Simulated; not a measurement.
# Si2H4 (triplet): correlated methods under varied settings at a displaced geometry (v2)

What do other methods and options give for Si2H4 (triplet) at this geometry, and how long do they take?

The runs use an electronic-structure code, Gaussian basis; the settings change from run to run.

26 further runs of the same task are left out: 10 that didn't finish, 16 set aside as unsound or not needed.

**1. The system**

The geometry is a PBE0/def2-TZVP stationary point (not a proven minimum) with its atoms shifted at random (size 0.100 Å).

6 atoms, charge 0, spin multiplicity 3.

Atoms are counted from 1 here; the program's logs count them from 0.

Bond lengths: Si1–Si2 2.312 Å, Si1–H3 1.431 Å, Si1–H4 1.419 Å, Si1–H5 1.601 Å, Si2–H6 1.617 Å. Angles: Si2–Si1–H3 116.2°, Si2–Si1–H4 108.5°, Si2–Si1–H5 103.7°, H3–Si1–H4 110.0°, H3–Si1–H5 107.1°, H4–Si1–H5 111.3°, Si1–Si2–H6 121.7°.

Coordinates:

```
atom    x (Å)    y (Å)    z (Å)
 Si1   0.0799  -0.0415   1.1035
 Si2  -0.0850   0.0969  -1.1981
  H3   1.2007  -0.7706   1.6139
  H4   0.0747   1.2740   1.6357
  H5  -1.2374  -0.8450   1.5292
  H6   0.1052  -1.2016  -2.1421
```

**2. HF/cc-pVDZ**

in.yaml

```yaml
crystal:
  periodic: [false, false, false]
  atoms:
    - {symbol: Si, position_ang: [0.079868, -0.041501, 1.103507]}
    - {symbol: Si, position_ang: [-0.085007, 0.096885, -1.198132]}
    - {symbol: H, position_ang: [1.200679, -0.770632, 1.613854]}
    - {symbol: H, position_ang: [0.074722, 1.274035, 1.635690]}
    - {symbol: H, position_ang: [-1.237402, -0.845035, 1.529185]}
    - {symbol: H, position_ang: [0.105194, -1.201608, -2.142077]}
basis:
  gaussian: {orbitals: cc-pVDZ}
magnetization: {spin_polarized: true, initial_magnetization: 2}
hamiltonian: {xc: hf}
output: {forces: true, orbitals: {seedname: orbitals}}
```

Started as:

```bash
dft run in.yaml --threads 1 --pin off --events-out ev --progress --plain --max-ram 2393MiB
```

The program printed:

```text
Functional definition: HF
  name "HF"
  cite "Fock, Z. Phys. 61, 126 (1930) doi:10.1007/BF01340294"
  parent pbe
  exchange = exact_x
  correlation = 0
540 factors; integrals over basis functions are off by at most 1.0e-3 eV
mean field evaluation 1: about -15784.1358 eV, gradient 8.7e0 eV
mean field evaluation 2: about -15784.1617 eV, gradient 8.8e0 eV
mean field evaluation 4: about -15785.4445 eV, gradient 9.5e-1 eV
mean field evaluation 8: about -15785.4765 eV, gradient 7.7e-2 eV
mean field -15785.47677002 eV, -580.1055715177 hartree, gradient 1.7e-5 eV, S^2 2.011416; 0 other end points of the search recorded, 0 dependent functions left out
the calculation of the forces begins
reference -15785.47677002 eV, -580.1055715177 hartree; 17, 15 occupied and 39, 41 virtual orbitals, 540 factors
Total energy: -15785.47677002 eV, -580.1055715177 hartree
Atom 0 at     0.079868    -0.041501     1.103507 Å, force    -2.443463    -1.766193    -0.066886 eV/Å
Atom 1 at    -0.085007     0.096885    -1.198132 Å, force     0.431345    -1.387278    -1.675311 eV/Å
Atom 2 at     1.200679    -0.770632     1.613854 Å, force     0.997961    -0.569221     0.262983 eV/Å
Atom 3 at     0.074722     1.274035     1.635690 Å, force    -0.089630     1.321954     0.558738 eV/Å
Atom 4 at    -1.237402    -0.845035     1.529185 Å, force     1.351317     0.915591    -0.190677 eV/Å
Atom 5 at     0.105194    -1.201608    -2.142077 Å, force    -0.247529     1.485147     1.111152 eV/Å
Dipole moment:     0.056914     0.091676     0.075438 e Å
```

It took 0.72 s on 1 thread of Arm Neoverse V1, shared host.

From the report: ⟨S²⟩ of the determinant 2.011 (pure triplet: 2.00).

**3. CASSCF(4,6)/6-31G**

in.yaml: that of step 2 with these lines changed.

```diff
@@ -10,5 +10,6 @@
 basis:
-  gaussian: {orbitals: cc-pVDZ}
-magnetization: {spin_polarized: true, initial_magnetization: 2}
-hamiltonian: {xc: hf}
-output: {forces: true, orbitals: {seedname: orbitals}}
+  gaussian: {orbitals: 6-31G}
+magnetization: {spin_polarized: false, initial_magnetization: 2}
+hamiltonian: {pseudopotentials: {relativity: scalar}}
+correlation: {active_space: {window: {electrons: 4, orbitals: 6}, states: [{multiplicity: 3, weights: [0.5, 1]}, {multiplicity: 5, weights: [1]}]}}
+scf: {lower_state_search: light}
```

Launched as before.

The program printed:

```text
Functional definition: HF
  name "HF"
  cite "Fock, Z. Phys. 61, 126 (1930) doi:10.1007/BF01340294"
  parent pbe
  exchange = exact_x
  correlation = 0
740 factors; integrals over basis functions are off by at most 1.4e-7 eV
mean field evaluation 1: about -15811.3859 eV, gradient 9.0e0 eV
mean field evaluation 2: about -15811.3902 eV, gradient 9.0e0 eV
mean field evaluation 4: about -15812.3203 eV, gradient 5.8e-1 eV
mean field evaluation 8: about -15812.3269 eV, gradient 7.3e-4 eV
mean field -15812.32689535 eV, -581.0922954240 hartree, gradient 3.0e-6 eV, S^2 2.000000; 0 other end points of the search recorded, 0 dependent functions left out
reference -15812.32689535 eV, -581.0922954240 hartree; 17, 15 occupied and 17, 19 virtual orbitals, 740 factors
state -15812.58869032 eV, -581.1019162117 hartree
state -15808.19536921 eV, -580.9404646388 hartree
state -15805.96249156 eV, -580.8584078986 hartree
Total energy: -15808.18088237 eV, -580.9399322573 hartree
Relativity: scalar
```

Run time: 1.7 s. Hardware: 1 thread of Arm Neoverse V1, shared host.

From the report: 225 determinants; active occupations (of the averaged states) 1.37, 1.19, 1.00, 0.43, 0.01, 0.01.

**4. BCCD(T) on ROHF/cc-pVDZ**

in.yaml: that of step 3 with these lines changed.

```diff
@@ -10,6 +10,4 @@
 basis:
-  gaussian: {orbitals: 6-31G}
+  gaussian: {orbitals: cc-pVDZ}
 magnetization: {spin_polarized: false, initial_magnetization: 2}
-hamiltonian: {pseudopotentials: {relativity: scalar}}
-correlation: {active_space: {window: {electrons: 4, orbitals: 6}, states: [{multiplicity: 3, weights: [0.5, 1]}, {multiplicity: 5, weights: [1]}]}}
-scf: {lower_state_search: light}
+correlation: {method: bccd_t, electrons: outside_noble_gas, diis_vectors: 4}
```

Launched as before.

The program printed (excerpt; [...] marks lines left out):

```text
Functional definition: HF
  name "HF"
  cite "Fock, Z. Phys. 61, 126 (1930) doi:10.1007/BF01340294"
  parent pbe
[...]
540 factors; integrals over basis functions are off by at most 1.0e-3 eV
[...]
mean field -15785.40288424 eV, -580.1028562653 hartree, gradient 2.0e-6 eV, S^2 2.000000; 0 other end points of the search recorded, 0 dependent functions left out
[...]
10 core orbitals not correlated: weight in the atoms' cores, before any rotation towards them, 1.000 or more for the frozen orbitals, at most 0.000 for the correlated occupied ones
reference -15785.40288424 eV, -580.1028562653 hartree; 7, 5 occupied and 39, 41 virtual orbitals, 540 factors
second order -4.68886728 eV of doubles, -0.04260218 eV of singles
cycle   1  -5.61378902 eV  change   -8.8e-1 eV  update   7.4e-2
[...]
cycle  12  -5.92647372 eV  change    4.9e-6 eV  update   5.4e-6
perturbative correction -0.15852884 eV, -0.0058258275 hartree
Total energy: -15791.48788680 eV, -580.3264759849 hartree
```

Run time: 2.4 s. Hardware: 1 thread of Arm Neoverse V1, shared host.

From the report: correlation -6.0850 eV; largest double amplitude 0.05.

**5. BCCD(T)/6-31G***

in.yaml: that of step 4 with these lines changed.

```diff
@@ -10,4 +10,6 @@
 basis:
-  gaussian: {orbitals: cc-pVDZ}
+  gaussian: {orbitals: "6-31G*"}
 magnetization: {spin_polarized: false, initial_magnetization: 2}
-correlation: {method: bccd_t, electrons: outside_noble_gas, diis_vectors: 4}
+hamiltonian: {xc: {name: PBE}, pseudopotentials: {relativity: scalar}}
+correlation: {method: bccd_t, electrons: valence}
+scf: {lower_state_search: light}
```

Launched as before.

The program printed (excerpt; [...] marks lines left out):

```text
Functional definition: PBE
  name "PBE"
  cite "Perdew, Burke & Ernzerhof, Phys. Rev. Lett. 77, 3865 (1996) doi:10.1103/PhysRevLett.77.3865"
  parent pbe
[...]
458 factors; integrals over basis functions are off by at most 1.1e-3 eV
[...]
mean field -15837.51034858 eV, -582.0177702604 hartree, gradient 4.5e-6 eV, S^2 2.000000; 0 other end points of the search recorded, 0 dependent functions left out
10 core orbitals not correlated: weight in the atoms' cores, before any rotation towards them, 1.000 or more for the frozen orbitals, at most 0.000 for the correlated occupied ones
reference -15813.43229305 eV, -581.1329180401 hartree; 7, 5 occupied and 29, 31 virtual orbitals, 458 factors
second order -3.99322689 eV of doubles, -0.35604364 eV of singles
cycle   1  -4.94391702 eV  change   -6.0e-1 eV  update   6.6e-2
[...]
cycle  10  -5.19625485 eV  change    7.9e-7 eV  update   9.3e-6
perturbative correction -0.13626071 eV, -0.0050074886 hartree
Total energy: -15818.76480861 eV, -581.3288843725 hartree
Relativity: scalar
```

Run time: 2.4 s. Hardware: 1 thread of Arm Neoverse V1, shared host.

From the report: correlation -5.3325 eV; largest double amplitude 0.04.

**6. BCCD(T)/cc-pVDZ**

in.yaml: that of step 5 with these lines changed.

```diff
@@ -10,6 +10,6 @@
 basis:
-  gaussian: {orbitals: "6-31G*"}
-magnetization: {spin_polarized: false, initial_magnetization: 2}
-hamiltonian: {xc: {name: PBE}, pseudopotentials: {relativity: scalar}}
+  gaussian: {orbitals: cc-pVDZ}
+magnetization: {spin_polarized: true, initial_magnetization: 2}
+hamiltonian: {xc: {name: PBE}}
 correlation: {method: bccd_t, electrons: valence}
-scf: {lower_state_search: light}
+scf: {lower_state_search: off}
```

Same command.

The program printed (excerpt; [...] marks lines left out):

```text
Functional definition: PBE
  name "PBE"
  cite "Perdew, Burke & Ernzerhof, Phys. Rev. Lett. 77, 3865 (1996) doi:10.1103/PhysRevLett.77.3865"
  parent pbe
[...]
540 factors; integrals over basis functions are off by at most 1.0e-3 eV
[...]
mean field -15808.82950927 eV, -580.9637688562 hartree, gradient 4.9e-6 eV, S^2 2.003953; 0 other end points of the search recorded, 0 dependent functions left out
10 core orbitals not correlated: weight in the atoms' cores, before any rotation towards them, 1.000 or more for the frozen orbitals, at most 0.000 for the correlated occupied ones
reference -15784.82431381 eV, -580.0815941945 hartree; 7, 5 occupied and 39, 41 virtual orbitals, 540 factors
second order -5.03530301 eV of doubles, -0.33723227 eV of singles
cycle   1  -6.09451549 eV  change   -7.3e-1 eV  update   6.4e-2
[...]
cycle  10  -6.35904675 eV  change    2.1e-6 eV  update   1.1e-5
perturbative correction -0.15898769 eV, -0.0058426900 hartree
Total energy: -15791.34234826 eV, -580.3211275423 hartree
Checks for a lower state left out: stability, starts, cluster_reference, orbital_swaps, neighbouring_geometries, increment
```

Wall time 2.7 s (1 thread of Arm Neoverse V1, shared host).

From the report: ⟨S²⟩ of the determinant 2.004 (pure triplet: 2.00); correlation -6.5180 eV; largest double amplitude 0.05.

**7. CCSDT on UHF/STO-3G**

in.yaml: that of step 6 with these lines changed.

```diff
@@ -10,6 +10,7 @@
 basis:
-  gaussian: {orbitals: cc-pVDZ}
+  gaussian: {orbitals: STO-3G}
 magnetization: {spin_polarized: true, initial_magnetization: 2}
-hamiltonian: {xc: {name: PBE}}
-correlation: {method: bccd_t, electrons: valence}
-scf: {lower_state_search: off}
+hamiltonian: {pseudopotentials: {relativity: none}}
+correlation: {method: ccsdt, electrons: outside_noble_gas}
+accuracy: high
+output: {forces: true}
```

The command is unchanged.

The program printed (excerpt; [...] marks lines left out):

```text
Functional definition: HF
  name "HF"
  cite "Fock, Z. Phys. 61, 126 (1930) doi:10.1007/BF01340294"
  parent pbe
[...]
387 factors; integrals over basis functions are off by at most 1.1e-8 eV
[...]
mean field -15603.29388707 eV, -573.4104740572 hartree, gradient 1.4e-8 eV, S^2 2.003816; 1 other end points of the search recorded, 0 dependent functions left out
10 core orbitals not correlated: weight in the atoms' cores, before any rotation towards them, 1.000 or more for the frozen orbitals, at most 0.000 for the correlated occupied ones
reference -15603.29388707 eV, -573.4104740572 hartree; 7, 5 occupied and 5, 7 virtual orbitals, 387 factors
second order -1.69617536 eV of doubles, -0.00000000 eV of singles
cycle   1  -2.25022114 eV  change   -5.5e-1 eV  update   6.8e-2
[...]
cycle  24  -2.62018988 eV  change  -7.2e-10 eV  update  7.8e-10
[...]
Total energy: -15605.91407695 eV, -573.5067642593 hartree
Atom 0 at     0.079868    -0.041501     1.103507 Å, force    -3.016975    -2.173616    -1.274231 eV/Å
Atom 1 at    -0.085007     0.096885    -1.198132 Å, force     0.586432    -1.907942    -0.878660 eV/Å
Atom 2 at     1.200679    -0.770632     1.613854 Å, force     0.479314    -0.189193     0.178963 eV/Å
Atom 3 at     0.074722     1.274035     1.635690 Å, force    -0.062382     0.688305     0.525868 eV/Å
Atom 4 at    -1.237402    -0.845035     1.529185 Å, force     2.309384     1.528863    -0.316739 eV/Å
Atom 5 at     0.105194    -1.201608    -2.142077 Å, force    -0.295773     2.053583     1.764799 eV/Å
Dipole moment:     0.014541     0.162962    -0.055208 e Å
```

It took 2.3 s on 1 thread of Arm Neoverse V1, shared host.

From the report: ⟨S²⟩ of the determinant 2.004 (pure triplet: 2.00); correlation -2.6202 eV; T1 0.006; largest double amplitude 0.08.

**8. All runs side by side**

Where basis and cores are those of an earlier UCCSDT(Q)/cc-pVDZ run (-15791.5292 eV), and the state is the same kind, the miss against it is given.

```
                                                     level         correlated  functions  energy (eV)  from UCCSDT(Q) (meV)    time
                                                HF/cc-pVDZ                            56  -15785.4768                6052.4  0.72 s
CASSCF(4,6)/6-31G (mean of several states, relativity set)                            34  -15808.1809                         1.7 s
                                   BCCD(T) on ROHF/cc-pVDZ  outside noble gas         56  -15791.4879                  41.3   2.4 s
          BCCD(T)/6-31G* (on PBE orbitals, relativity set)            valence         46  -15818.7648                         2.4 s
                         BCCD(T)/cc-pVDZ (on PBE orbitals)            valence         56  -15791.3423                 186.9   2.7 s
                                       CCSDT on UHF/STO-3G  outside noble gas         22  -15605.9141                         2.3 s
```

**9. Outcome**

| quantity | value |
| --- | --- |
| runs | 6 |
| quickest | HF/cc-pVDZ, 0.72 s |
| slowest | BCCD(T)/cc-pVDZ (on PBE orbitals), 2.7 s |

**Reading.** Total energies in different bases, with other cores or another treatment of relativity can't be set against each other. BCCD(T)/cc-pVDZ (on PBE orbitals) took 4 times as long as HF/cc-pVDZ; the jobs differ in more than the method. Among the correlated runs with a miss given, it spans +41 to +187 meV. Hartree-Fock, CASSCF and CASCI lack dynamic correlation by design. Cores frozen from Kohn-Sham orbitals shift the total energy.
